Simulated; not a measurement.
# B3 (quartet): PBE0, B3LYP over a scan of the distance B1–B2, 6-31G

Aim: run B3 (quartet) with these functionals over a scan of the distance B1–B2, and hold them against the top wave-function level at the same points.

Program: an electronic-structure code, Gaussian basis. Level of theory: 6-31G, all electrons in the functionals. These are calculated values, not measurements.

To be run: PBE0, B3LYP, at 1.244 Å; 1.336 Å; 1.522 Å; 1.655 Å; 1.858 Å; 2.099 Å; 2.428 Å; 2.843 Å; 3.343 Å; 4.084 Å; 5.204 Å.

4 further runs of the same task are left out: 1 for a known fault of the program, 3 that didn't finish. Runs told in other sessions of the task aren't counted.

## Step 1: The system

The geometry derives from a PBE0/def2-TZVP stationary point (not a proven minimum). One bond is set to the value named and the two fragments are kept rigid.

3 atoms, charge 0, spin multiplicity 4.

Atoms are counted from 1 here; the program's logs count them from 0.

Bond lengths: B1–B2 1.522 Å, B2–B3 1.522 Å. Angles: B1–B2–B3 180.0°.

No dispersion term is added. B3LYP takes the VWN-RPA correlation.

The geometry shown and the zero of energy belong to the point 1.522 Å. The yardstick, FCI, and other wave-function levels (R restricted, U unrestricted, valence and pair active spaces) come from earlier runs.

## Step 2: PBE0, 1.244 Å

in.yaml

```yaml
crystal:
  periodic: [false, false, false]
  atoms:
    - {symbol: B, position_ang: [0.000000, 0.000000, -1.336500]}
    - {symbol: B, position_ang: [0.000000, 0.000000, -0.092500]}
    - {symbol: B, position_ang: [0.000000, 0.000000, 1.429000]}
basis:
  gaussian: {orbitals: 6-31G}
magnetization: {spin_polarized: true, initial_magnetization: 3}
hamiltonian: {xc: {name: PBE0}}
output: {forces: true, orbitals: {seedname: orbitals}}
```

Run with:

```
dft run in.yaml --threads 1 --pin off --events-out ev --progress --plain --max-ram 2560MiB --backend cpu
```

Output:

```text
Functional definition: PBE0
  name "PBE0"
  cite "Adamo & Barone, J. Chem. Phys. 110, 6158 (1999) doi:10.1063/1.478522"
  cite "Perdew, Burke & Ernzerhof, Phys. Rev. Lett. 77, 3865 (1996) doi:10.1103/PhysRevLett.77.3865"
  parent pbe
  parameter a = 0.25
  parameter kappa = 0.804
  parameter beta = 0.06672455060314922
  exchange = (1 - a)*pbe_x(kappa = kappa, mu = beta*pi^2/3) + a*exact_x
  correlation = pbe_c(beta = beta)
378 factors; integrals over basis functions are off by at most 1.0e-4 eV
mean field evaluation 1: about -2010.6395 eV, gradient 2.1e1 eV
mean field evaluation 2: about -1997.3758 eV, gradient 4.4e1 eV
mean field evaluation 4: about -2014.0201 eV, gradient 2.9e0 eV
mean field evaluation 8: about -2014.0894 eV, gradient 4.1e-2 eV
mean field evaluation 16: about -2014.0896 eV, gradient 1.1e-4 eV
mean field -2014.08964812 eV, -74.0164293694 hartree, gradient 4.5e-5 eV, S^2 3.755009; 3 other end points of the search recorded, 0 dependent functions left out
the calculation of the forces begins
reference -2014.08967000 eV, -74.0164301734 hartree; 9, 6 occupied and 18, 21 virtual orbitals, 378 factors
Total energy: -2014.08967000 eV, -74.0164301734 hartree
Atom 0 at     0.000000     0.000000    -1.336500 Å, force     0.000000     0.000000   -18.463861 eV/Å
Atom 1 at     0.000000     0.000000    -0.092500 Å, force    -0.000000    -0.000000    17.978466 eV/Å
Atom 2 at     0.000000     0.000000     1.429000 Å, force     0.000000     0.000000     0.485395 eV/Å
Dipole moment:     0.000000     0.000000     0.227633 e Å
```

It took 0.82 s on 1 thread of AMD EPYC 7R13, shared host.

From the report: ⟨S²⟩ of the determinant 3.755 (pure quartet: 3.75).

## Step 3: PBE0, 1.336 Å

in.yaml

```yaml
crystal:
  periodic: [false, false, false]
  atoms:
    - {symbol: B, position_ang: [0.000000, 0.000000, -1.397833]}
    - {symbol: B, position_ang: [0.000000, 0.000000, -0.061833]}
    - {symbol: B, position_ang: [0.000000, 0.000000, 1.459667]}
basis:
  gaussian: {orbitals: 6-31G}
magnetization: {spin_polarized: true, initial_magnetization: 3}
hamiltonian: {xc: {name: PBE0}}
output: {orbitals: {seedname: orbitals}}
```

Launched as before.

Output:

```text
Functional definition: PBE0
  name "PBE0"
  cite "Adamo & Barone, J. Chem. Phys. 110, 6158 (1999) doi:10.1063/1.478522"
  cite "Perdew, Burke & Ernzerhof, Phys. Rev. Lett. 77, 3865 (1996) doi:10.1103/PhysRevLett.77.3865"
  parent pbe
  parameter a = 0.25
  parameter kappa = 0.804
  parameter beta = 0.06672455060314922
  exchange = (1 - a)*pbe_x(kappa = kappa, mu = beta*pi^2/3) + a*exact_x
  correlation = pbe_c(beta = beta)
378 factors; integrals over basis functions are off by at most 1.1e-4 eV
mean field evaluation 1: about -2012.7368 eV, gradient 1.9e1 eV
mean field evaluation 2: about -2005.4354 eV, gradient 3.5e1 eV
mean field evaluation 4: about -2015.3315 eV, gradient 2.1e0 eV
mean field evaluation 8: about -2015.3721 eV, gradient 4.7e-2 eV
mean field evaluation 16: about -2015.3725 eV, gradient 5.0e-4 eV
mean field -2015.37247831 eV, -74.0635725092 hartree, gradient 3.8e-5 eV, S^2 3.754664; 3 other end points of the search recorded, 0 dependent functions left out
reference -2015.37250060 eV, -74.0635733287 hartree; 9, 6 occupied and 18, 21 virtual orbitals, 378 factors
Total energy: -2015.37250060 eV, -74.0635733287 hartree
```

It took 0.74 s on 1 thread of AMD EPYC 7R13, shared host.

From the report: ⟨S²⟩ of the determinant 3.755 (pure quartet: 3.75).

## Step 4: PBE0, 1.522 Å

in.yaml

```yaml
crystal:
  periodic: [false, false, false]
  atoms:
    - {symbol: B, position_ang: [0.000000, 0.000000, 1.521500]}
    - {symbol: B, position_ang: [0.000000, 0.000000, 0.000000]}
    - {symbol: B, position_ang: [0.000000, 0.000000, -1.521500]}
basis:
  gaussian: {orbitals: 6-31G}
magnetization: {spin_polarized: true, initial_magnetization: 3}
hamiltonian: {xc: {name: PBE0}}
output: {orbitals: {seedname: orbitals}}
```

The command is unchanged.

Output:

```text
Functional definition: PBE0
  name "PBE0"
  cite "Adamo & Barone, J. Chem. Phys. 110, 6158 (1999) doi:10.1063/1.478522"
  cite "Perdew, Burke & Ernzerhof, Phys. Rev. Lett. 77, 3865 (1996) doi:10.1103/PhysRevLett.77.3865"
  parent pbe
  parameter a = 0.25
  parameter kappa = 0.804
  parameter beta = 0.06672455060314922
  exchange = (1 - a)*pbe_x(kappa = kappa, mu = beta*pi^2/3) + a*exact_x
  correlation = pbe_c(beta = beta)
378 factors; integrals over basis functions are off by at most 1.3e-4 eV
mean field evaluation 1: about -2014.4075 eV, gradient 1.6e1 eV
mean field evaluation 2: about -2014.0768 eV, gradient 1.6e1 eV
mean field evaluation 4: about -2016.2013 eV, gradient 2.1e-1 eV
mean field evaluation 8: about -2016.2027 eV, gradient 2.4e-3 eV
mean field evaluation 16: about -2016.1679 eV, gradient 4.3e-1 eV
mean field -2016.20274509 eV, -74.0940842507 hartree, gradient 2.2e-5 eV, S^2 3.753838; 3 other end points of the search recorded, 0 dependent functions left out
reference -2016.20276812 eV, -74.0940850969 hartree; 9, 6 occupied and 18, 21 virtual orbitals, 378 factors
Total energy: -2016.20276812 eV, -74.0940850969 hartree
```

Wall time 0.64 s (1 thread of AMD EPYC 7R13, shared host).

From the report: ⟨S²⟩ of the determinant 3.754 (pure quartet: 3.75).

## Step 5: PBE0, 1.655 Å

in.yaml

```yaml
crystal:
  periodic: [false, false, false]
  atoms:
    - {symbol: B, position_ang: [0.000000, 0.000000, 1.610500]}
    - {symbol: B, position_ang: [0.000000, 0.000000, -0.044500]}
    - {symbol: B, position_ang: [0.000000, 0.000000, -1.566000]}
basis:
  gaussian: {orbitals: 6-31G}
magnetization: {spin_polarized: true, initial_magnetization: 3}
hamiltonian: {xc: {name: PBE0}}
output: {orbitals: {seedname: orbitals}}
```

Launched as before.

Output (excerpt; [...] marks lines left out):

```text
Functional definition: PBE0
  name "PBE0"
  cite "Adamo & Barone, J. Chem. Phys. 110, 6158 (1999) doi:10.1063/1.478522"
  cite "Perdew, Burke & Ernzerhof, Phys. Rev. Lett. 77, 3865 (1996) doi:10.1103/PhysRevLett.77.3865"
  parent pbe
[...]
378 factors; integrals over basis functions are off by at most 1.4e-4 eV
[...]
mean field -2016.00020837 eV, -74.0866411637 hartree, gradient 3.4e-6 eV, S^2 3.775976; 4 other end points of the search recorded, 0 dependent functions left out
reference -2016.00023181 eV, -74.0866420248 hartree; 9, 6 occupied and 18, 21 virtual orbitals, 378 factors
Total energy: -2016.00023181 eV, -74.0866420248 hartree
```

It took 1.4 s on 1 thread of AMD EPYC 7R13, shared host.

From the report: ⟨S²⟩ of the determinant 3.776 (pure quartet: 3.75).

From 1.522 Å: +4.7 kcal/mol.

## Step 6: PBE0, 1.858 Å

in.yaml

```yaml
crystal:
  periodic: [false, false, false]
  atoms:
    - {symbol: B, position_ang: [0.000000, 0.000000, 1.745833]}
    - {symbol: B, position_ang: [0.000000, 0.000000, -0.112167]}
    - {symbol: B, position_ang: [0.000000, 0.000000, -1.633667]}
basis:
  gaussian: {orbitals: 6-31G}
magnetization: {spin_polarized: true, initial_magnetization: 3}
hamiltonian: {xc: {name: PBE0}}
output: {forces: true, orbitals: {seedname: orbitals}}
```

Same command.

Output (excerpt; [...] marks lines left out):

```text
Functional definition: PBE0
  name "PBE0"
  cite "Adamo & Barone, J. Chem. Phys. 110, 6158 (1999) doi:10.1063/1.478522"
  cite "Perdew, Burke & Ernzerhof, Phys. Rev. Lett. 77, 3865 (1996) doi:10.1103/PhysRevLett.77.3865"
  parent pbe
[...]
378 factors; integrals over basis functions are off by at most 1.4e-4 eV
[...]
mean field -2015.68012561 eV, -74.0748783390 hartree, gradient 5.3e-5 eV, S^2 4.047246; 6 other end points of the search recorded, 0 dependent functions left out
[...]
reference -2015.68015093 eV, -74.0748792697 hartree; 9, 6 occupied and 18, 21 virtual orbitals, 378 factors
WARN: the results are in doubt because the forces break the atoms' symmetry
Total energy: -2015.68015093 eV, -74.0748792697 hartree
Atom 0 at     0.000000     0.000000     1.745833 Å, force     0.013677    -0.005099    -1.895087 eV/Å
Atom 1 at     0.000000     0.000000    -0.112167 Å, force    -0.030384     0.011328     2.976633 eV/Å
Atom 2 at     0.000000     0.000000    -1.633667 Å, force     0.016707    -0.006229    -1.081546 eV/Å
Dipole moment:    -0.006575     0.002451    -0.233740 e Å
In doubt: the forces break the atoms' symmetry
```

Wall time 1.4 s (1 thread of AMD EPYC 7R13, shared host).

From the report: ⟨S²⟩ of the determinant 4.047 (pure quartet: 3.75). Mind the lines of doubt at the end of the log.

From 1.522 Å: +12.1 kcal/mol.

## Step 7: PBE0, 2.099 Å

in.yaml

```yaml
crystal:
  periodic: [false, false, false]
  atoms:
    - {symbol: B, position_ang: [0.000000, 0.000000, 1.906500]}
    - {symbol: B, position_ang: [0.000000, 0.000000, -0.192500]}
    - {symbol: B, position_ang: [0.000000, 0.000000, -1.714000]}
basis:
  gaussian: {orbitals: 6-31G}
magnetization: {spin_polarized: true, initial_magnetization: 3}
hamiltonian: {xc: {name: PBE0}}
output: {forces: true, orbitals: {seedname: orbitals}}
```

Same command.

Output (excerpt; [...] marks lines left out):

```text
Functional definition: PBE0
  name "PBE0"
  cite "Adamo & Barone, J. Chem. Phys. 110, 6158 (1999) doi:10.1063/1.478522"
  cite "Perdew, Burke & Ernzerhof, Phys. Rev. Lett. 77, 3865 (1996) doi:10.1103/PhysRevLett.77.3865"
  parent pbe
[...]
378 factors; integrals over basis functions are off by at most 1.5e-4 eV
[...]
mean field -2015.14369897 eV, -74.0551650237 hartree, gradient 1.1e-6 eV, S^2 3.849943; 5 other end points of the search recorded, 0 dependent functions left out
[...]
reference -2015.14372395 eV, -74.0551659417 hartree; 9, 6 occupied and 18, 21 virtual orbitals, 378 factors
WARN: the results are in doubt because the forces break the atoms' symmetry
Total energy: -2015.14372395 eV, -74.0551659417 hartree
Atom 0 at     0.000000     0.000000     1.906500 Å, force    -0.003046    -0.001395    -2.448939 eV/Å
Atom 1 at     0.000000     0.000000    -0.192500 Å, force     0.007249     0.003319     3.665915 eV/Å
Atom 2 at     0.000000     0.000000    -1.714000 Å, force    -0.004203    -0.001924    -1.216976 eV/Å
Dipole moment:     0.005242     0.002400    -0.094115 e Å
In doubt: the forces break the atoms' symmetry
```

It took 1.7 s on 1 thread of AMD EPYC 7R13, shared host.

From the report: ⟨S²⟩ of the determinant 3.850 (pure quartet: 3.75). The program marks this result as in doubt; its last lines say why.

From 1.522 Å: +24.4 kcal/mol.

Orbitals, density, ELF and potential are computed afterwards from the orbital file.

Frontier orbitals at PBE0/6-31G (alpha spin), with the share of their density that lies nearest to each atom:

```csv
orbital,energy (eV),lies on
HOMO,-6.35,B1 55 %; B2 26 %; B3 19 %
LUMO,-2.41,B1 77 %; B3 17 %
```

ELF in a plane through or near 3 of the atoms.

Ten even steps from '0' (0.00) to '9' (1.00):
```
0000000000000000000000000000
0000000000000000000000000000
0000001111111111000012200000
0000023333322232000136652000
0000134444333333100257874100
0002456655554455322479998400
0014677766776567654689999700
0026788756885468887489999920
0037898413792138995129999930
0047898364694828992818999940
0047898365695928992918999940
0037898412792028995019999930
0026788746885468876489999920
0014677766776567654689999700
0002456655555556322479998400
0000134443333343100257874100
0000123333222332000135642000
0000001111111111000011100000
0000000000000000000000000000
0000000000000000000000000000
```
The map spans 9.0 Å across and 5.2 Å up, centred on the molecule. Atoms in the plane (x, y in Å): B1 (1.9, 0.0), B2 (-0.2, 0.0), B3 (-1.7, 0.0).

On the surface of density 0.002 e/bohr³ the electrostatic potential runs from -1.08 to 1.26 V.

The spin density lies nearest to B3 54 %; B2 33 %; B1 13 % (both signs).

## Step 8: PBE0, 2.428 Å

in.yaml

```yaml
crystal:
  periodic: [false, false, false]
  atoms:
    - {symbol: B, position_ang: [0.000000, 0.000000, 2.125833]}
    - {symbol: B, position_ang: [0.000000, 0.000000, -0.302167]}
    - {symbol: B, position_ang: [0.000000, 0.000000, -1.823667]}
basis:
  gaussian: {orbitals: 6-31G}
magnetization: {spin_polarized: true, initial_magnetization: 3}
hamiltonian: {xc: {name: PBE0}}
output: {forces: true, orbitals: {seedname: orbitals}}
```

Launched as before.

Output (excerpt; [...] marks lines left out):

```text
Functional definition: PBE0
  name "PBE0"
  cite "Adamo & Barone, J. Chem. Phys. 110, 6158 (1999) doi:10.1063/1.478522"
  cite "Perdew, Burke & Ernzerhof, Phys. Rev. Lett. 77, 3865 (1996) doi:10.1103/PhysRevLett.77.3865"
  parent pbe
[...]
378 factors; integrals over basis functions are off by at most 1.5e-4 eV
[...]
mean field -2014.30261834 eV, -74.0242558807 hartree, gradient 3.8e-6 eV, S^2 3.761272; 1 other end points of the search recorded, 0 dependent functions left out
[...]
reference -2014.30264277 eV, -74.0242567785 hartree; 9, 6 occupied and 18, 21 virtual orbitals, 378 factors
Total energy: -2014.30264277 eV, -74.0242567785 hartree
Atom 0 at     0.000000     0.000000     2.125833 Å, force    -0.000000     0.000000    -2.594879 eV/Å
Atom 1 at     0.000000     0.000000    -0.302167 Å, force     0.000000    -0.000000     3.817496 eV/Å
Atom 2 at     0.000000     0.000000    -1.823667 Å, force     0.000000     0.000000    -1.222617 eV/Å
Dipole moment:    -0.000000     0.000000     0.188466 e Å
```

Run time: 0.89 s. Hardware: 1 thread of AMD EPYC 7R13, shared host.

From the report: ⟨S²⟩ of the determinant 3.761 (pure quartet: 3.75).

From 1.522 Å: +43.8 kcal/mol.

## Step 9: PBE0, 2.843 Å

in.yaml

```yaml
crystal:
  periodic: [false, false, false]
  atoms:
    - {symbol: B, position_ang: [0.000000, 0.000000, 2.402500]}
    - {symbol: B, position_ang: [0.000000, 0.000000, -0.440500]}
    - {symbol: B, position_ang: [0.000000, 0.000000, -1.962000]}
basis:
  gaussian: {orbitals: 6-31G}
magnetization: {spin_polarized: true, initial_magnetization: 3}
hamiltonian: {xc: {name: PBE0}}
output: {orbitals: {seedname: orbitals}}
```

The command is unchanged.

Output (excerpt; [...] marks lines left out):

```text
Functional definition: PBE0
  name "PBE0"
  cite "Adamo & Barone, J. Chem. Phys. 110, 6158 (1999) doi:10.1063/1.478522"
  cite "Perdew, Burke & Ernzerhof, Phys. Rev. Lett. 77, 3865 (1996) doi:10.1103/PhysRevLett.77.3865"
  parent pbe
[...]
378 factors; integrals over basis functions are off by at most 1.5e-4 eV
[...]
mean field -2013.29498545 eV, -73.9872260549 hartree, gradient 1.4e-5 eV, S^2 3.883223; 3 other end points of the search recorded, 0 dependent functions left out
reference -2013.29501004 eV, -73.9872269587 hartree; 9, 6 occupied and 18, 21 virtual orbitals, 378 factors
Total energy: -2013.29501004 eV, -73.9872269587 hartree
```

Run time: 0.68 s. Hardware: 1 thread of AMD EPYC 7R13, shared host.

From the report: ⟨S²⟩ of the determinant 3.883 (pure quartet: 3.75).

From 1.522 Å: +67.1 kcal/mol.

## Step 10: PBE0, 3.343 Å

in.yaml

```yaml
crystal:
  periodic: [false, false, false]
  atoms:
    - {symbol: B, position_ang: [0.000000, 0.000000, 2.735833]}
    - {symbol: B, position_ang: [0.000000, 0.000000, -0.607167]}
    - {symbol: B, position_ang: [0.000000, 0.000000, -2.128667]}
basis:
  gaussian: {orbitals: 6-31G}
magnetization: {spin_polarized: true, initial_magnetization: 3}
hamiltonian: {xc: {name: PBE0}}
output: {forces: true, orbitals: {seedname: orbitals}}
```

Same command.

Output (excerpt; [...] marks lines left out):

```text
Functional definition: PBE0
  name "PBE0"
  cite "Adamo & Barone, J. Chem. Phys. 110, 6158 (1999) doi:10.1063/1.478522"
  cite "Perdew, Burke & Ernzerhof, Phys. Rev. Lett. 77, 3865 (1996) doi:10.1103/PhysRevLett.77.3865"
  parent pbe
[...]
378 factors; integrals over basis functions are off by at most 1.5e-4 eV
[...]
mean field -2012.61556496 eV, -73.9622578126 hartree, gradient 7.6e-6 eV, S^2 4.424296; 5 other end points of the search recorded, 0 dependent functions left out
[...]
reference -2012.61559121 eV, -73.9622587770 hartree; 9, 6 occupied and 18, 21 virtual orbitals, 378 factors
Total energy: -2012.61559121 eV, -73.9622587770 hartree
Atom 0 at     0.000000     0.000000     2.735833 Å, force    -0.000000    -0.000000    -0.794602 eV/Å
Atom 1 at     0.000000     0.000000    -0.607167 Å, force     0.000000     0.000000     1.467321 eV/Å
Atom 2 at     0.000000     0.000000    -2.128667 Å, force    -0.000000    -0.000000    -0.672719 eV/Å
Dipole moment:     0.000000    -0.000000     0.392147 e Å
```

Wall time 2.6 s (1 thread of AMD EPYC 7R13, shared host).

From the report: ⟨S²⟩ of the determinant 4.424 (pure quartet: 3.75). The determinant of PBE0 (⟨S²⟩ 4.42) is far from a pure spin state, so its energy mixes those of several spin states; that is harmless only where they are near-degenerate.

From 1.522 Å: +82.7 kcal/mol.

## Step 11: PBE0, 4.084 Å

in.yaml

```yaml
crystal:
  periodic: [false, false, false]
  atoms:
    - {symbol: B, position_ang: [0.000000, 0.000000, 3.229833]}
    - {symbol: B, position_ang: [0.000000, 0.000000, -0.854167]}
    - {symbol: B, position_ang: [0.000000, 0.000000, -2.375667]}
basis:
  gaussian: {orbitals: 6-31G}
magnetization: {spin_polarized: true, initial_magnetization: 3}
hamiltonian: {xc: {name: PBE0}}
output: {orbitals: {seedname: orbitals}}
```

Launched as before.

Output (excerpt; [...] marks lines left out):

```text
Functional definition: PBE0
  name "PBE0"
  cite "Adamo & Barone, J. Chem. Phys. 110, 6158 (1999) doi:10.1063/1.478522"
  cite "Perdew, Burke & Ernzerhof, Phys. Rev. Lett. 77, 3865 (1996) doi:10.1103/PhysRevLett.77.3865"
  parent pbe
[...]
378 factors; integrals over basis functions are off by at most 1.5e-4 eV
[...]
mean field -2012.30486179 eV, -73.9508396814 hartree, gradient 7.7e-7 eV, S^2 4.686626; 6 other end points of the search recorded, 0 dependent functions left out
reference -2012.30489054 eV, -73.9508407382 hartree; 9, 6 occupied and 18, 21 virtual orbitals, 378 factors
Total energy: -2012.30489054 eV, -73.9508407382 hartree
```

Run time: 2.9 s. Hardware: 1 thread of AMD EPYC 7R13, shared host.

From the report: ⟨S²⟩ of the determinant 4.687 (pure quartet: 3.75). The determinant of PBE0 (⟨S²⟩ 4.69) is far from a pure spin state, so its energy mixes those of several spin states; that is harmless only where they are near-degenerate.

From 1.522 Å: +89.9 kcal/mol.

[end of part 1 of 2]
